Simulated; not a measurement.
**BCO (doublet): wave-function methods side by side at distance C1–B2 = 2.087 Å, cc-pVDZ**

How much of the correlation energy of BCO (doublet) does each wave-function method recover here?

Method: cc-pVDZ, core rule «outside noble gas», up to 3 orbitals frozen; program: unnamed code, Gaussian basis.

To be run: UHF; CCSD(T) on ROHF; CCSD(T) on UHF; BCCD(T) on ROHF; CISD; CCSDT(Q) on ROHF; CCSDT(Q) on UHF; CASSCF and MRCISD+Q, 3 electrons in 3 orbitals; CASSCF and NEVPT2, 3 electrons in 3 orbitals; CASSCF and NEVPT2, 11 electrons in 11 orbitals.

19 further runs of the same task are left out: 2 for a known fault of the program, 1 for a mislabelled method, 11 that didn't finish, 5 set aside as unsound or not needed.

**1. The system**

The geometry derives from a PBE0/def2-TZVP stationary point (not a proven minimum). One bond is set to the value named and the two fragments are kept rigid.

3 atoms, charge 0, spin multiplicity 2.

Atoms are counted from 1 here; the program's logs count them from 0.

Bond lengths: B2–O3 1.208 Å.

In the tables R marks a restricted open-shell determinant and U an unrestricted one; 'pair' is the active space of 3 electrons in 3 orbitals; 'valence' is the active space of 11 electrons in 11 orbitals; energies count from the table's Hartree-Fock row.

**2. UHF**

File in.yaml:

```yaml
crystal:
  periodic: [false, false, false]
  atoms:
    - {symbol: C, position_ang: [0.000000, 0.000000, 1.793967]}
    - {symbol: B, position_ang: [0.000000, 0.000000, -0.293033]}
    - {symbol: O, position_ang: [0.000000, 0.000000, -1.500933]}
basis:
  gaussian: {orbitals: cc-pVDZ}
magnetization: {spin_polarized: true, initial_magnetization: 1}
hamiltonian: {xc: hf}
output: {orbitals: {seedname: orbitals}}
```

The run is started by

```console
> dft run in.yaml --threads 1 --pin off --events-out ev --progress --plain --max-ram 2393MiB
```

The program printed:

```text
Functional definition: HF
  name "HF"
  cite "Fock, Z. Phys. 61, 126 (1930) doi:10.1007/BF01340294"
  parent pbe
  exchange = exact_x
  correlation = 0
393 factors; integrals over basis functions are off by at most 1.0e-3 eV
mean field evaluation 1: about -3728.5919 eV, gradient 3.2e1 eV
mean field evaluation 2: about -3728.5942 eV, gradient 3.2e1 eV
mean field evaluation 4: about -3734.5608 eV, gradient 3.6e0 eV
mean field evaluation 8: about -3734.7091 eV, gradient 2.8e-1 eV
mean field evaluation 16: about -3734.7322 eV, gradient 3.1e-5 eV
mean field evaluation 32: about -3734.7322 eV, gradient 3.6e-5 eV
mean field evaluation 64: about -3733.8653 eV, gradient 5.7e0 eV
mean field evaluation 96: about -3733.0816 eV, gradient 6.9e0 eV
mean field evaluation 128: about -3734.7639 eV, gradient 1.9e-1 eV
mean field evaluation 160: about -3729.6496 eV, gradient 2.5e0 eV
mean field evaluation 192: about -3730.6868 eV, gradient 3.2e1 eV
mean field evaluation 224: about -3725.5975 eV, gradient 1.1e1 eV
mean field -3734.76969447 eV, -137.2502547538 hartree, gradient 2.1e-5 eV, S^2 1.069405; 8 other end points of the search recorded, 0 dependent functions left out
reference -3734.76969447 eV, -137.2502547538 hartree; 10, 9 occupied and 32, 33 virtual orbitals, 393 factors
Total energy: -3734.76969447 eV, -137.2502547538 hartree
```

It took 0.87 s on 1 thread of Intel Xeon Platinum 8488C, shared host.

From the report: ⟨S²⟩ of the determinant 1.069 (pure doublet: 0.75).

**3. CCSD(T) on ROHF**

in.yaml: that of step 2 with these lines changed.

```diff
@@ -8,4 +8,3 @@
   gaussian: {orbitals: cc-pVDZ}
-magnetization: {spin_polarized: true, initial_magnetization: 1}
-hamiltonian: {xc: hf}
-output: {orbitals: {seedname: orbitals}}
+magnetization: {spin_polarized: false, initial_magnetization: 1}
+correlation: {method: ccsd_t, electrons: outside_noble_gas}
```

Launched as before.

The program printed, shortened:

```text
Functional definition: HF
  name "HF"
  cite "Fock, Z. Phys. 61, 126 (1930) doi:10.1007/BF01340294"
  parent pbe
[...]
393 factors; integrals over basis functions are off by at most 1.0e-3 eV
[...]
mean field -3734.58409625 eV, -137.2434341453 hartree, gradient 8.8e-7 eV, S^2 0.750000; 3 other end points of the search recorded, 0 dependent functions left out
[...]
determinant -3734.58409625 eV, -137.2434341453 hartree, with singles and doubles -3744.54118237 eV, -137.6093503111 hartree
determinant -3731.45891674 eV, -137.1285859166 hartree, with singles and doubles -3741.41133038 eV, -137.4943303719 hartree
3 core orbitals not correlated: weight in the atoms' cores, before any rotation towards them, 1.000 or more for the frozen orbitals, at most 0.000 for the correlated occupied ones
reference -3734.58409625 eV, -137.2434341453 hartree; 7, 6 occupied and 32, 33 virtual orbitals, 393 factors
second order -9.11164885 eV of doubles, -0.07111040 eV of singles
cycle   1  -9.95916046 eV  change   -2.1e-3 eV  update   2.1e-3
[...]
cycle  10  -9.96053856 eV  change   -6.0e-6 eV  update   4.5e-6
perturbative correction -0.37866408 eV, -0.0139156484 hartree
Total energy: -3744.92329890 eV, -137.6233928342 hartree
```

Run time: 2.1 s. Hardware: 1 thread of Intel Xeon Platinum 8488C, shared host.

From the report: correlation -10.3392 eV; T1 0.026; largest double amplitude 0.12.

**4. CCSD(T) on UHF**

in.yaml: that of step 3 with these lines changed.

```diff
@@ -8,3 +8,3 @@
   gaussian: {orbitals: cc-pVDZ}
-magnetization: {spin_polarized: false, initial_magnetization: 1}
+magnetization: {spin_polarized: true, initial_magnetization: 1}
 correlation: {method: ccsd_t, electrons: outside_noble_gas}
```

Same command.

The program printed, shortened:

```text
Functional definition: HF
  name "HF"
  cite "Fock, Z. Phys. 61, 126 (1930) doi:10.1007/BF01340294"
  parent pbe
[...]
393 factors; integrals over basis functions are off by at most 1.0e-3 eV
[...]
mean field -3734.76969447 eV, -137.2502547538 hartree, gradient 7.5e-6 eV, S^2 1.069409; 16 other end points of the search recorded, 0 dependent functions left out
determinant -3734.76969447 eV, -137.2502547538 hartree, with singles and doubles -3744.45299642 eV, -137.6061095371 hartree
determinant -3733.81130383 eV, -137.2150345476 hartree, with singles and doubles -3742.87591426 eV, -137.5481528367 hartree
determinant -3733.45929590 eV, -137.2020984948 hartree, with singles and doubles -3742.71670928 eV, -137.5423021615 hartree
determinant -3731.79768923 eV, -137.1410355759 hartree, with singles and doubles -3741.42216431 eV, -137.4947285115 hartree
determinant -3731.13197699 eV, -137.1165711023 hartree, with singles and doubles -3739.60908576 eV, -137.4280991037 hartree
determinant -3734.73215498 eV, -137.2488752033 hartree, with singles and doubles -3744.53314543 eV, -137.6090549590 hartree
3 core orbitals not correlated: weight in the atoms' cores, before any rotation towards them, 1.000 or more for the frozen orbitals, at most 0.000 for the correlated occupied ones
reference -3734.76969447 eV, -137.2502547538 hartree; 7, 6 occupied and 32, 33 virtual orbitals, 393 factors
second order -8.82529875 eV of doubles, -0.00000000 eV of singles
cycle   1  -9.69474836 eV  change   -1.1e-2 eV  update   1.3e-2
[...]
cycle  16  -9.76786221 eV  change   -4.7e-6 eV  update   7.3e-6
perturbative correction -0.37964733 eV, -0.0139517819 hartree
Total energy: -3744.91720400 eV, -137.6231688511 hartree
```

Run time: 8.5 s. Hardware: 1 thread of Intel Xeon Platinum 8488C, shared host.

From the report: ⟨S²⟩ of the determinant 1.069 (pure doublet: 0.75); correlation -10.1475 eV; T1 0.069; largest double amplitude 0.12.

**5. BCCD(T) on ROHF**

in.yaml: that of step 4 with these lines changed.

```diff
@@ -8,3 +8,3 @@
   gaussian: {orbitals: cc-pVDZ}
-magnetization: {spin_polarized: true, initial_magnetization: 1}
-correlation: {method: ccsd_t, electrons: outside_noble_gas}
+magnetization: {spin_polarized: false, initial_magnetization: 1}
+correlation: {method: bccd_t, electrons: outside_noble_gas}
```

Same command.

The program printed, shortened:

```text
Functional definition: HF
  name "HF"
  cite "Fock, Z. Phys. 61, 126 (1930) doi:10.1007/BF01340294"
  parent pbe
[...]
393 factors; integrals over basis functions are off by at most 1.0e-3 eV
[...]
mean field -3734.58409625 eV, -137.2434341453 hartree, gradient 8.8e-7 eV, S^2 0.750000; 3 other end points of the search recorded, 0 dependent functions left out
[...]
determinant -3734.58409625 eV, -137.2434341453 hartree, with singles and doubles -3744.54118237 eV, -137.6093503111 hartree
determinant -3731.45891674 eV, -137.1285859166 hartree, with singles and doubles -3741.41133038 eV, -137.4943303719 hartree
3 core orbitals not correlated: weight in the atoms' cores, before any rotation towards them, 1.000 or more for the frozen orbitals, at most 0.000 for the correlated occupied ones
reference -3734.58409625 eV, -137.2434341453 hartree; 7, 6 occupied and 32, 33 virtual orbitals, 393 factors
second order -9.11164885 eV of doubles, -0.07111040 eV of singles
cycle   1  -9.90777388 eV  change    4.9e-2 eV  update   2.4e-2
[...]
cycle  12  -9.91461234 eV  change    2.4e-6 eV  update   1.0e-5
perturbative correction -0.42623629 eV, -0.0156638947 hartree
Total energy: -3744.92494488 eV, -137.6234533229 hartree
```

Run time: 3 s. Hardware: 1 thread of Intel Xeon Platinum 8488C, shared host.

From the report: correlation -10.3408 eV; largest double amplitude 0.12.

**6. CISD**

in.yaml: that of step 5 with these lines changed.

```diff
@@ -9,2 +9,2 @@
 magnetization: {spin_polarized: false, initial_magnetization: 1}
-correlation: {method: bccd_t, electrons: outside_noble_gas}
+correlation: {active_space: {ras: {orbitals: [6, 1, 32], electrons: 13, max_holes: 2, max_particles: 2}, fixed_orbitals: true}}
```

The command is unchanged.

The program printed:

```text
Functional definition: HF
  name "HF"
  cite "Fock, Z. Phys. 61, 126 (1930) doi:10.1007/BF01340294"
  parent pbe
  exchange = exact_x
  correlation = 0
393 factors; integrals over basis functions are off by at most 1.0e-3 eV
mean field evaluation 1: about -3728.4469 eV, gradient 4.5e1 eV
mean field evaluation 2: about -3728.4492 eV, gradient 4.5e1 eV
mean field evaluation 4: about -3733.5817 eV, gradient 1.6e1 eV
mean field evaluation 8: about -3734.5842 eV, gradient 2.5e-1 eV
mean field evaluation 16: about -3734.5845 eV, gradient 5.6e-3 eV
mean field evaluation 32: about -3734.4525 eV, gradient 5.5e0 eV
mean field -3734.58409625 eV, -137.2434341453 hartree, gradient 8.8e-7 eV, S^2 0.750000; 2 other end points of the search recorded, 0 dependent functions left out
reference -3734.58409625 eV, -137.2434341453 hartree; 10, 9 occupied and 32, 33 virtual orbitals, 393 factors
state -3743.50431821 eV, -137.5712462559 hartree
Total energy: -3743.50431821 eV, -137.5712462559 hartree
```

Run time: 6.5 s. Hardware: 1 thread of Intel Xeon Platinum 8488C, shared host.

From the report: 25,939 determinants.

**7. CCSDT(Q) on ROHF**

in.yaml: that of step 6 with these lines changed.

```diff
@@ -9,2 +9,2 @@
 magnetization: {spin_polarized: false, initial_magnetization: 1}
-correlation: {active_space: {ras: {orbitals: [6, 1, 32], electrons: 13, max_holes: 2, max_particles: 2}, fixed_orbitals: true}}
+correlation: {method: ccsdt_q, electrons: outside_noble_gas}
```

The command is unchanged.

The program printed, shortened:

```text
Functional definition: HF
  name "HF"
  cite "Fock, Z. Phys. 61, 126 (1930) doi:10.1007/BF01340294"
  parent pbe
[...]
723 factors; integrals over basis functions are off by at most 1.8e-7 eV
[...]
mean field -3734.58414341 eV, -137.2434358782 hartree, gradient 8.8e-7 eV, S^2 0.750000; 3 other end points of the search recorded, 0 dependent functions left out
[...]
determinant -3734.58414341 eV, -137.2434358782 hartree, with singles and doubles -3744.54123803 eV, -137.6093523564 hartree
determinant -3731.45896567 eV, -137.1285877146 hartree, with singles and doubles -3741.41139347 eV, -137.4943326904 hartree
3 core orbitals not correlated: weight in the atoms' cores, before any rotation towards them, 1.000 or more for the frozen orbitals, at most 0.000 for the correlated occupied ones
reference -3734.58414341 eV, -137.2434358782 hartree; 7, 6 occupied and 32, 33 virtual orbitals, 723 factors
second order -9.11167632 eV of doubles, -0.07111075 eV of singles
cycle   1  -9.34364192 eV  change   -1.6e-1 eV  update   1.3e-1
[...]
cycle  25  -10.37940415 eV  change    5.0e-7 eV  update   1.5e-6
perturbative correction -0.02934446 eV, -0.0010783892 hartree
Total energy: -3744.99289202 eV, -137.6259503343 hartree
```

Wall time 48 s (1 thread of Intel Xeon Platinum 8488C, shared host); peak memory 0.58 GiB.

From the report: correlation -10.4087 eV; T1 0.026; largest double amplitude 0.14.

[end of part 1 of 2]
